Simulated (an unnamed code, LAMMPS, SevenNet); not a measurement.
**Transverse phonon frequency at X of fcc Au: levels of theory against measurement**

Reference value: 92 cm⁻¹ (measured, 298 K, not corrected to a static lattice; as tabulated in Greeff and Graf (2004), arXiv:cond-mat/0311614).

Q: Put these levels in order of the transverse phonon frequency at X that they give for fcc Au, smallest first: EAM u3 (LAMMPS), PBE (unnamed code), SevenNet-0 (SevenNet).

A: SevenNet-0 (56 cm⁻¹), PBE (77 cm⁻¹), EAM u3 (78 cm⁻¹)

Unless a cell is named, each level is at its own relaxed cell (EAM u3 16.98, SevenNet-0 18.14, PBE 17.98 Å³/atom).

Differences against the reference: EAM u3 -15.2 %, SevenNet-0 -39 %, PBE -16.3 %.

The measured value isn't corrected to a static lattice, so vibrations enter the comparison.  Density-functional levels without +SOC have no spin–orbit coupling. Each level is taken at its own relaxed cell. The unnamed code's density-functional and Hartree–Fock values are scalar-relativistic unless marked +SOC, with PAW data made under PBE.

Empirical potentials (EAM u3) are fitted to chosen data, which need not cover the solid at hand: agreement can be built in, and what lay outside the fit can be far off. Machine-learned potentials (SevenNet-0) are trained on DFT data, which may include these solids.

Differences are worked out from the printed values.
